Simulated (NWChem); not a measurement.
# PH3 (phosphine): B3LYP/SBKJC-VDZ (core potential)

Wanted: energy and forces of PH3 (phosphine). 

The calculation is run with NWChem 7.3.0.

1 further run of the same task is left out (set aside as unsound or not needed).

**What was measured.**

From NIST CCCBDB, for the gas: dipole moment 0.58 D.

How close the calculation comes is told below.

## 1. The system as given

PH3 has 4 atoms, charge 0, and is taken as a singlet. SMILES: `P`. Geometry: relaxed at PBE0-D4/def2-TZVP.

Bond lengths: P1–H2 1.420 Å, P1–H3 1.420 Å, P1–H4 1.420 Å. Angles: H2–P1–H3 93.1°, H2–P1–H4 93.1°, H3–P1–H4 93.1°.

## 2. Energy and forces at B3LYP/SBKJC-VDZ (core potential)

h3p.nw

```
start h3p
title "H3P gradient"
memory stack 880 mb heap 220 mb global 1100 mb
charge 0
geometry units angstrom noautosym nocenter noautoz
 P     0.346000   -0.326500   -0.332800
 H     0.630900   -0.034000    1.027000
 H    -1.005500   -0.663000   -0.057200
 H     0.028700    1.023500   -0.636900
end
basis spherical bse
 * library SBKJC-VDZ
end
ecp bse
 P library SBKJC-VDZ
end
dft
 xc b3lyp
 grid fine
 convergence energy 1e-08
 iterations 100
 mulliken
 noprint "final vectors analysis"
end
task dft gradient
```

Run with:

```bash
$ nwchem h3p.nw > h3p.out
```

Standard output:

```text
[...]
          Wavefunction type:  closed shell.
          No. of atoms     :     4
          No. of electrons :     8
[...]
          Charge           :     0
          Spin multiplicity:     1
[...]
          AO basis - number of functions:    14
[...]
              XC Information
              --------------
                         B3LYP Method XC Potential
                     Hartree-Fock (Exact) Exchange  0.200
                        Slater Exchange Functional  0.800 local
                    Becke 1988 Exchange Functional  0.720 non-local
              Lee-Yang-Parr Correlation Functional  0.810
                  VWN I RPA Correlation Functional  0.190 local
[...]
 d= 0,ls=0.0,diis     1     -8.2529534325 -1.46D+01  2.24D-02  5.95D-02     0.2
[...]
 d= 0,ls=0.0,diis     6     -8.2661021313 -6.21D-11  9.21D-08  4.65D-13     0.6
         Total DFT energy =       -8.266102131269
      One electron energy =      -24.197660215378
           Coulomb energy =       12.255908235650
    Exchange-Corr. energy =       -2.685301673655
 Nuclear repulsion energy =        6.360951522115
[...]
      Total Density - Mulliken Population Analysis
     ---------------------------------------------
    Atom       Charge   Shell Charges
 -----------   ------   -------------------------------------------------------
    1 P    5     5.01   1.48  2.73  0.29  0.50
    2 H    1     1.00   0.44  0.56
    3 H    1     1.00   0.44  0.56
    4 H    1     1.00   0.44  0.56
[...]
  wavefunction    = closed shell
                         DFT ENERGY GRADIENTS
    atom               coordinates                        gradient
                 x          y          z           x          y          z
   1 P       0.653845  -0.616996  -0.628901   -0.012700   0.011996   0.012193
   2 H       1.192228  -0.064251   1.940749   -0.005015  -0.002227  -0.015404
   3 H      -1.900119  -1.252888  -0.108092    0.015257   0.005558  -0.001977
   4 H       0.054235   1.934135  -1.203566    0.002459  -0.015326   0.005188
[...]
```

It took 1.2 s on 1 thread of Intel Xeon Platinum 8488C (Sapphire Rapids), shared host; peak memory 0.11 GiB.

## 3. Summary of results

Level: B3LYP/SBKJC-VDZ (core potential).

```
                quantity        value
            total energy  -8.26610 Eh
           dipole moment       1.88 D
largest force on an atom   1.095 eV/Å
```

The largest force is 1.10 eV/Å: the shape isn't a stationary point for this species at this level. Experiment gives 0.58 D for the dipole moment (NIST CCCBDB), so the computed value is 1.30 D (224 %) too high.
